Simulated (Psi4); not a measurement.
**C2H4F2 (1,1-difluoroethane): B3LYP/6-311+G(d,p)**

Aim: the energy change on altering one bond length of C2H4F2 (1,1-difluoroethane) at B3LYP/6-311+G**, from 2 runs. 

The calculation is run with Psi4 1.11.

1 further run of the same task is left out (set aside as unsound or not needed).

**Experimental background.**

NIST CCCBDB quotes, for the gas: dipole moment 2.27 D.

The runs below are set against these values where they give the same quantity.

## Step 1: Starting point

The species is C2H4F2 (8 atoms), meant as a singlet with charge 0. SMILES: `CC(F)F`. The coordinates come from a PBE0-D4/def2-TZVP relaxation.

Bond lengths: C1–C2 1.497 Å, C2–F3 1.361 Å, C2–F4 1.361 Å, C1–H5 1.091 Å, C1–H6 1.091 Å, C1–H7 1.090 Å, C2–H8 1.095 Å. Some angles: C1–C2–F3 110.3°, C1–C2–F4 110.3°, F3–C2–F4 107.0°, C1–C2–H8 114.0°, F3–C2–H8 107.5°, F4–C2–H8 107.5°, C2–C1–H5 109.4°, C2–C1–H6 109.9°, C2–C1–H7 109.9°, H5–C1–H6 109.3°.

## Step 2: The energy at B3LYP/6-311+G(d,p)

The input, input.json:

```json
{
  "schema_name": "qcschema_input",
  "schema_version": 1,
  "molecule": {
    "schema_name": "qcschema_molecule",
    "schema_version": 2,
    "symbols": ["C", "C", "F", "F", "H", "H", "H", "H"],
    "geometry": [0.0062361, 1.46945103, 0.04403062, -0.09826576, -1.3572013, -0.01549575, 1.74894153, -2.34968546, 1.47228562, 0.31785193, -2.21494799, -2.40354266, 1.85457722, 2.10118648, -0.61491688, -0.29706495, 2.14068175, 1.96871668, -1.45697884, 2.24990792, -1.1791891, -1.90125345, -2.14748477, 0.62266476],
    "molecular_charge": 0,
    "molecular_multiplicity": 1,
    "fix_symmetry": "c1",
    "fix_com": true,
    "fix_orientation": true
  },
  "driver": "energy",
  "model": {
    "method": "b3lyp",
    "basis": "6-311+G**"
  },
  "keywords": {
    "puream": true,
    "e_convergence": 1e-09,
    "d_convergence": 1e-08,
    "scf_type": "pk",
    "dft_radial_points": 99,
    "dft_spherical_points": 590,
    "scf_properties": ["DIPOLE", "LOWDIN_CHARGES", "MAYER_INDICES"]
  }
}
```

Started as:

```sh
$ psi4 --qcschema input.json -n 1 --memory 1600MB
```

stdout, cut to the lines that bear on the results:

```text
[...]
  Running in c1 symmetry.
[...]
  Nuclear repulsion =  132.710582025811732
[...]
  Multiplicity = 1
[...]
  Nalpha       = 17
  Nbeta        = 17
[...]
    Number of basis functions: 112
[...]
   @RKS iter   1:  -278.14543754112856   -2.25361e-01   6.80646e-03 ADIIS/DIIS
[...]
   @RKS iter  11:  -278.40255531613826   -7.95808e-13   9.84314e-09 DIIS
[...]
    Orbital Energies [Eh]
    ---------------------
    Doubly Occupied:
       1A    -24.689192     2A    -24.689158     3A    -10.339242
       4A    -10.187699     5A     -1.263562     6A     -1.204010
       7A     -0.787172     8A     -0.660895     9A     -0.565575
      10A     -0.557365    11A     -0.515817    12A     -0.446393
      13A     -0.431989    14A     -0.421023    15A     -0.407662
      16A     -0.399444    17A     -0.351179
[...]
  @RKS Final Energy:  -278.40255531613826
   => Energetics <=
    Nuclear Repulsion Energy =            132.7105820258117319
    One-Electron Energy =                -647.0580763284765453
    Two-Electron Energy =                 262.8815766452308935
    DFT Exchange-Correlation Energy =     -26.9366376587043099
    Empirical Dispersion Energy =           0.0000000000000000
    VV10 Nonlocal Energy =                  0.0000000000000000
    Total Energy =                       -278.4025553161382049
[...]
 Multipole Moments:
 ------------------------------------------------------------------------------------
     Multipole            Electronic (a.u.)      Nuclear  (a.u.)        Total (a.u.)
 ------------------------------------------------------------------------------------
 L = 1.  Multiply by 2.5417464519 to convert [e a0] to [Debye]
 Dipole X            :        -16.8586608           16.2482432           -0.6104177
 Dipole Y            :         36.7479948          -36.0639113            0.6840835
 Dipole Z            :          7.6621827           -7.4128287            0.2493540
 Magnitude           :                                                    0.9501354
[...]
```

The result, in JSON:

```text
{
 "driver": "energy",
 "model": {
  "method": "b3lyp",
  "basis": "6-311+G**"
 },
 "success": true,
 "return_result": -278.40255531613826,
 "properties": {
  "calcinfo_nbasis": 112,
  "calcinfo_nmo": 112,
  "calcinfo_nalpha": 17,
  "calcinfo_nbeta": 17,
  "calcinfo_natom": 8,
  "nuclear_repulsion_energy": 132.71058202581173,
  "return_energy": -278.40255531613826,
  "scf_one_electron_energy": -647.0580763284765,
  "scf_two_electron_energy": 262.8815766452309,
  "scf_xc_energy": -26.93663765870431,
  "scf_dipole_moment": [-0.6104176609863501, 0.6840834741775979, 0.24935402342554447],
  "scf_total_energy": -278.40255531613826,
  "scf_iterations": 11
 }
}
```

Run time: 22 s. Hardware: 1 thread of Intel Xeon Platinum 8488C (Sapphire Rapids), shared host; peak memory 0.65 GiB.

## Step 3: The distorted shape at the same level

The input, c2h4f2.in:

```
memory 1600 MB

molecule molecule1 {
  0 1
  C      0.480309     0.986682    -0.145536
  C      0.425009    -0.509118    -0.177036
  F      1.402509    -1.034318     0.610264
  F      0.645209    -0.963018    -1.440736
  H      1.458409     1.320982    -0.494236
  H      0.319809     1.341882     0.872964
  H     -0.293991     1.399682    -0.792836
  H     -1.006100    -1.136400     0.329500
  units angstrom
  symmetry c1
}

set {
  puream true
  e_convergence 1e-09
  d_convergence 1e-08
  scf_type pk
  dft_radial_points 99
  dft_spherical_points 590
}

energy('b3lyp/6-311+G**')
```

Started as:

```sh
$ psi4 -n 1 c2h4f2.in c2h4f2.out
```

c2h4f2.out, cut to the lines that bear on the results:

```text
[...]
  Running in c1 symmetry.
[...]
  Nuclear repulsion =  130.551355021501649
[...]
  Multiplicity = 1
[...]
  Nalpha       = 17
  Nbeta        = 17
[...]
    Number of basis functions: 112
[...]
   @RKS iter   1:  -278.04721363169301   -2.75410e-01   7.04318e-03 ADIIS/DIIS
[...]
   @RKS iter  11:  -278.33071533481797   -5.68434e-13   5.81698e-09 DIIS
[...]
    Orbital Energies [Eh]
    ---------------------
    Doubly Occupied:
       1A    -24.705464     2A    -24.705427     3A    -10.379271
       4A    -10.196947     5A     -1.275526     6A     -1.216728
       7A     -0.788910     8A     -0.653783     9A     -0.569131
      10A     -0.533949    11A     -0.525368    12A     -0.455132
      13A     -0.438718    14A     -0.430696    15A     -0.409157
      16A     -0.405665    17A     -0.316421
[...]
  @RKS Final Energy:  -278.33071533481797
   => Energetics <=
    Nuclear Repulsion Energy =            130.5513550215016494
    One-Electron Energy =                -642.5013030373340825
    Two-Electron Energy =                 260.4357134299740437
    DFT Exchange-Correlation Energy =     -26.8164807489595809
    Empirical Dispersion Energy =           0.0000000000000000
    VV10 Nonlocal Energy =                  0.0000000000000000
    Total Energy =                       -278.3307153348179668
[...]
 Multipole Moments:
 ------------------------------------------------------------------------------------
     Multipole            Electronic (a.u.)      Nuclear  (a.u.)        Total (a.u.)
 ------------------------------------------------------------------------------------
 L = 1.  Multiply by 2.5417464519 to convert [e a0] to [Debye]
 Dipole X            :          2.5603465           -2.9014130           -0.3410665
 Dipole Y            :         -4.6637976            5.4532016            0.7894040
 Dipole Z            :         -1.1073840            1.2609561            0.1535721
 Magnitude           :                                                    0.8735385
[...]
```

Run time: 22 s. Hardware: 1 thread of Intel Xeon Platinum 8488C (Sapphire Rapids), shared host; peak memory 0.65 GiB.

## Step 4: Outcome

Level: B3LYP/6-311+G**.

```
                                                         quantity          value
                                        first shape: total energy  -278.40256 Eh
                                       first shape: dipole moment         2.42 D
                                         first shape: HOMO energy       -9.56 eV
                                         first shape: LUMO energy        0.10 eV
                                       first shape: HOMO–LUMO gap        9.65 eV
                                    distorted shape: total energy  -278.33072 Eh
                                   distorted shape: dipole moment         2.22 D
                                     distorted shape: HOMO energy       -8.61 eV
                                     distorted shape: LUMO energy       -1.17 eV
                                   distorted shape: HOMO–LUMO gap        7.44 eV
energy change with the C2–H8 bond stretched from 1.095 to 1.643 Å       1.955 eV
```

In words: With the C2–H8 bond stretched from 1.095 to 1.643 Å the energy rises by 1.95 eV (189 kJ/mol). The first shape isn't relaxed at this level, so the change isn't measured from a minimum. Experiment gives 2.27 D for the dipole moment (NIST CCCBDB), so the computed value is 0.15 D (6 %) too high.
